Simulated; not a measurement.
# BeMgH2+ (doublet): wave-function methods side by side, 6-31G, part 2 of 2

Gaussian basis; 6-31G, core rule «outside noble gas», up to 6 orbitals frozen.

## 12. CASSCF and MRCISD+Q, 5 electrons in 10 orbitals

in.yaml reads:

```yaml
crystal:
  periodic: [false, false, false]
  atoms:
    - {symbol: Be, position_ang: [0.000000, -0.064014, 1.914191]}
    - {symbol: Mg, position_ang: [0.000000, -0.036767, -0.656886]}
    - {symbol: H, position_ang: [0.000000, 1.049072, 1.031751]}
    - {symbol: H, position_ang: [0.000000, 0.409865, -2.307047]}
basis:
  gaussian: {orbitals: 6-31G}
total_charge: 1
magnetization: {spin_polarized: false, initial_magnetization: 1}
correlation: {method: fic_mrcisd_q, electrons: outside_noble_gas, active_space: {window: {electrons: 5, orbitals: 10}, shells: [{species: Be, l: s, shell: 2}, {species: Be, l: p, shell: 2}, {species: H, l: s, shell: 1}, {species: Mg, l: s, shell: 3}, {species: Mg, l: p, shell: 3}]}}
```

Command:

```sh
$ dft run in.yaml --threads 1 --pin off --events-out ev --progress --plain --max-ram 2393MiB
```

What it wrote (excerpt; [...] marks lines left out):

```text
Functional definition: HF
  name "HF"
  cite "Fock, Z. Phys. 61, 126 (1930) doi:10.1007/BF01340294"
  parent pbe
[...]
557 factors; integrals over basis functions are off by at most 1.9e-7 eV
[...]
mean field -5851.69149021 eV, -215.0456958464 hartree, gradient 1.7e-6 eV, S^2 0.750000; 0 other end points of the search recorded, 0 dependent functions left out
reference -5851.69149021 eV, -215.0456958464 hartree; 9, 8 occupied and 17, 18 virtual orbitals, 557 factors
state -5852.95290222 eV, -215.0920518827 hartree
contracted CI cycle   1: correlation 0.00000000 eV, 0.0000000000 hartree, residual 2.16e0 eV
contracted CI cycle   2: correlation -0.11933924 eV, -0.0043856363 hartree, residual 5.13e-1 eV
contracted CI cycle   3: correlation -0.12559629 eV, -0.0046155786 hartree, residual 1.18e-1 eV
contracted CI cycle   4: correlation -0.12592998 eV, -0.0046278416 hartree, residual 3.04e-2 eV
contracted CI cycle   5: correlation -0.12594825 eV, -0.0046285128 hartree, residual 8.35e-3 eV
contracted CI cycle   6: correlation -0.12594972 eV, -0.0046285667 hartree, residual 2.14e-3 eV
contracted CI cycle   7: correlation -0.12594982 eV, -0.0046285705 hartree, residual 6.15e-4 eV
state -5852.95290222 eV, -215.0920518827 hartree; corrected -5853.07936413 eV, -215.0966992721 hartree
Total energy: -5853.07936413 eV, -215.0966992721 hartree
Checks for a lower state left out: starts, orbital_swaps
```

Wall time 4.3 s (1 thread of Arm Neoverse V2, shared host); peak memory 0.5 GiB.

From the report: 2,752 determinants; active occupations 1.96, 1.94, 0.99, 0.06, 0.02, 0.01, 0.01, 0.01, 0.00, 0.00.

## 13. CASSCF and NEVPT4(SD), 5 electrons in 10 orbitals

in.yaml reads:

```yaml
crystal:
  periodic: [false, false, false]
  atoms:
    - {symbol: Be, position_ang: [0.000000, -0.064014, 1.914191]}
    - {symbol: Mg, position_ang: [0.000000, -0.036767, -0.656886]}
    - {symbol: H, position_ang: [0.000000, 1.049072, 1.031751]}
    - {symbol: H, position_ang: [0.000000, 0.409865, -2.307047]}
basis:
  gaussian: {orbitals: 6-31G}
total_charge: 1
magnetization: {spin_polarized: false, initial_magnetization: 1}
correlation: {method: fic_nevpt4_sd, electrons: outside_noble_gas, active_space: {window: {electrons: 5, orbitals: 10}, shells: [{species: Be, l: s, shell: 2}, {species: Be, l: p, shell: 2}, {species: H, l: s, shell: 1}, {species: Mg, l: s, shell: 3}, {species: Mg, l: p, shell: 3}]}}
```

Launched as before.

What it wrote:

```text
Functional definition: HF
  name "HF"
  cite "Fock, Z. Phys. 61, 126 (1930) doi:10.1007/BF01340294"
  parent pbe
  exchange = exact_x
  correlation = 0
557 factors; integrals over basis functions are off by at most 1.9e-7 eV
mean field evaluation 1: about -5850.6962 eV, gradient 7.3e0 eV
mean field evaluation 2: about -5850.7193 eV, gradient 7.4e0 eV
mean field evaluation 4: about -5851.6824 eV, gradient 6.5e-1 eV
mean field evaluation 8: about -5851.6915 eV, gradient 3.8e-4 eV
mean field -5851.69149021 eV, -215.0456958464 hartree, gradient 1.7e-6 eV, S^2 0.750000; 0 other end points of the search recorded, 0 dependent functions left out
reference -5851.69149021 eV, -215.0456958464 hartree; 9, 8 occupied and 17, 18 virtual orbitals, 557 factors
state -5852.95290222 eV, -215.0920518827 hartree
state -5852.95290222 eV, -215.0920518827 hartree; corrected -5853.07348399 eV, -215.0964831811 hartree
Total energy: -5853.07348399 eV, -215.0964831811 hartree
Checks for a lower state left out: starts, orbital_swaps
```

Wall time 4 s (1 thread of Arm Neoverse V2, shared host); peak memory 0.5 GiB.

From the report: 2,752 determinants; active occupations 1.96, 1.94, 0.99, 0.06, 0.02, 0.01, 0.01, 0.01, 0.00, 0.00.

## 14. CASSCF and NEVPT2, 5 electrons in 10 orbitals

in.yaml reads:

```yaml
crystal:
  periodic: [false, false, false]
  atoms:
    - {symbol: Be, position_ang: [0.000000, -0.064014, 1.914191]}
    - {symbol: Mg, position_ang: [0.000000, -0.036767, -0.656886]}
    - {symbol: H, position_ang: [0.000000, 1.049072, 1.031751]}
    - {symbol: H, position_ang: [0.000000, 0.409865, -2.307047]}
basis:
  gaussian: {orbitals: 6-31G}
total_charge: 1
magnetization: {spin_polarized: false, initial_magnetization: 1}
correlation: {method: sc_nevpt2, electrons: outside_noble_gas, active_space: {window: {electrons: 5, orbitals: 10}, shells: [{species: Be, l: s, shell: 2}, {species: Be, l: p, shell: 2}, {species: H, l: s, shell: 1}, {species: Mg, l: s, shell: 3}, {species: Mg, l: p, shell: 3}]}}
```

Launched as before.

What it wrote:

```text
Functional definition: HF
  name "HF"
  cite "Fock, Z. Phys. 61, 126 (1930) doi:10.1007/BF01340294"
  parent pbe
  exchange = exact_x
  correlation = 0
557 factors; integrals over basis functions are off by at most 1.9e-7 eV
mean field evaluation 1: about -5850.6962 eV, gradient 7.3e0 eV
mean field evaluation 2: about -5850.7193 eV, gradient 7.4e0 eV
mean field evaluation 4: about -5851.6824 eV, gradient 6.5e-1 eV
mean field evaluation 8: about -5851.6915 eV, gradient 3.8e-4 eV
mean field -5851.69149021 eV, -215.0456958464 hartree, gradient 1.7e-6 eV, S^2 0.750000; 0 other end points of the search recorded, 0 dependent functions left out
reference -5851.69149021 eV, -215.0456958464 hartree; 9, 8 occupied and 17, 18 virtual orbitals, 557 factors
state -5852.95290222 eV, -215.0920518827 hartree
state -5852.95290222 eV, -215.0920518827 hartree; corrected -5853.03981775 eV, -215.0952459696 hartree
Total energy: -5853.03981775 eV, -215.0952459696 hartree
Checks for a lower state left out: starts, orbital_swaps
```

Wall time 2.3 s (1 thread of Arm Neoverse V2, shared host).

From the report: 2,752 determinants; active occupations 1.96, 1.94, 0.99, 0.06, 0.02, 0.01, 0.01, 0.01, 0.00, 0.00.

## 15. Full CI

in.yaml reads:

```yaml
crystal:
  periodic: [false, false, false]
  atoms:
    - {symbol: Be, position_ang: [0.000000, -0.064014, 1.914191]}
    - {symbol: Mg, position_ang: [0.000000, -0.036767, -0.656886]}
    - {symbol: H, position_ang: [0.000000, 1.049072, 1.031751]}
    - {symbol: H, position_ang: [0.000000, 0.409865, -2.307047]}
basis:
  gaussian: {orbitals: 6-31G}
total_charge: 1
magnetization: {spin_polarized: false, initial_magnetization: 1}
correlation: {method: fci, electrons: outside_noble_gas}
```

The command is unchanged.

What it wrote:

```text
Functional definition: HF
  name "HF"
  cite "Fock, Z. Phys. 61, 126 (1930) doi:10.1007/BF01340294"
  parent pbe
  exchange = exact_x
  correlation = 0
557 factors; integrals over basis functions are off by at most 1.9e-7 eV
mean field evaluation 1: about -5850.6962 eV, gradient 7.3e0 eV
mean field evaluation 2: about -5850.7193 eV, gradient 7.4e0 eV
mean field evaluation 4: about -5851.6824 eV, gradient 6.5e-1 eV
mean field evaluation 8: about -5851.6915 eV, gradient 3.8e-4 eV
mean field -5851.69149021 eV, -215.0456958464 hartree, gradient 1.7e-6 eV, S^2 0.750000; 0 other end points of the search recorded, 0 dependent functions left out
mean field evaluation 16: about -5851.6991 eV, gradient 4.3e-1 eV
6 core orbitals not correlated: weight in the atoms' cores, before any rotation towards them, 1.000 or more for the frozen orbitals, at most 0.000 for the correlated occupied ones
reference -5851.69149021 eV, -215.0456958464 hartree; 3, 2 occupied and 17, 18 virtual orbitals, 557 factors
state -5853.08289921 eV, -215.0968291840 hartree
Total energy: -5853.08289921 eV, -215.0968291840 hartree
```

Wall time 0.93 s (1 thread of Arm Neoverse V2, shared host).

From the report: 113,632 determinants, symmetry A'.

## 16. How many determinants matter

Natural occupations of the FCI state about the gap (report; correlated orbitals 1 to 10): 1.959, 1.937, 0.991, 0.055, 0.019, 0.012, 0.009, 0.006, 0.003, 0.002. The count of effectively unpaired electrons, Σ n²(2 − n)², is 1.04; a single determinant of this spin has 1.

## 17. All levels against the top one

The yardstick is full CI for this spin, exact in this basis with these frozen cores. Rows without a time are mean-field rows or come out of runs for another level: lower rungs of the coupled-cluster runs, CASSCF and MRCISD of the multireference runs, or the Hartree-Fock search.

Differences are taken before rounding.

```csv
method,energy from the lowest ROHF (kJ/mol),from FCI (kJ/mol),time
ROHF,0.0,+134.3,
UHF,-1.5,+132.8,
RMP2,-87.1,+47.2,
UMP2,-87.8,+46.5,
CISD,-128.3,+6.0,0.33 s
RCCSD,-131.7,+2.6,
UCCSD,-131.8,+2.4,
RCCSD(T),-133.3,+1.0,0.42 s
UCCSD(T),-133.3,+0.9,0.57 s
BCCD(T),-133.3,+0.9,0.48 s
RCCSDT,-134.2,0.0,
UCCSDT,-134.2,0.0,
CISDTQ,-134.2,+0.1,0.78 s
RCCSDT(Q),-134.3,0.0,1.4 s
UCCSDT(Q),-134.3,0.0,1.6 s
RCCSDTQ,-134.3,0.0,7 s
UCCSDTQ,-134.3,0.0,7 s
CASSCF valence,-121.7,+12.5,
NEVPT2 valence,-130.1,+4.2,2.3 s
NEVPT4(SD) valence,-133.4,+0.9,4 s
MRCISD valence,-133.9,+0.4,
MRCISD+Q valence,-133.9,+0.3,4.3 s
FCI,-134.3,0,0.93 s
```

Among the levels timed on like hardware and quicker than the yardstick, those that no quicker one beats, quickest first: CISD (0.33 s, +6.0 kJ/mol); RCCSD(T) (0.42 s, +1.0 kJ/mol); BCCD(T) (0.48 s, +0.9 kJ/mol); UCCSD(T) (0.57 s, +0.9 kJ/mol); CISDTQ (0.78 s, +0.1 kJ/mol).

## 18. Summary of results

This closing draws on all 2 parts.

| quantity | value |
| --- | --- |
| FCI from the ROHF energy | -1.3915 eV |
| RMP2 from FCI | +47.2 kJ/mol |
| UMP2 from FCI | +46.5 kJ/mol |
| RCCSD from FCI | +2.6 kJ/mol |
| RCCSD(T) from FCI | +1.0 kJ/mol |
| UCCSD(T) from FCI | +0.9 kJ/mol |
| RCCSDT(Q) from FCI | 0.0 kJ/mol |
| UCCSDT(Q) from FCI | 0.0 kJ/mol |
| NEVPT2 valence from FCI | +4.2 kJ/mol |
| NEVPT4(SD) valence from FCI | +0.9 kJ/mol |
| MRCISD+Q valence from FCI | +0.3 kJ/mol |
| levels within 1 kcal/mol (43 meV) | RCCSD, UCCSD, RCCSD(T), UCCSD(T), BCCD(T), RCCSDT, UCCSDT, CISDTQ, RCCSDT(Q), UCCSDT(Q), RCCSDTQ, UCCSDTQ, NEVPT2 valence, NEVPT4(SD) valence, MRCISD valence, MRCISD+Q valence |
| T1 diagnostic | 0.030 |
| effectively unpaired electrons | 1.04 |

RCCSD(T) misses by +1.0 kJ/mol, 0.7 % of the correlation energy. One determinant dominates. Of the multireference levels listed MRCISD+Q valence comes nearest in total energy (+0.3 kJ/mol), which doesn't show that its space is the better one. These misses are within one basis, not against nature; the frozen cores of restricted and unrestricted runs differ, which can shift their rows.

Levels on UHF freeze UHF's core orbitals, full CI those of ROHF, so the U rows can settle a little off it for that reason alone.

With open shells the CI space here admits some higher excitations, so it is larger than plain CISD.

For cost: CISDTQ gets within 0.1 kJ/mol in 0.78 s, where FCI took 0.93 s; the quickest level in the cost chart, CISD, takes 0.33 s and misses by 6.0 kJ/mol.
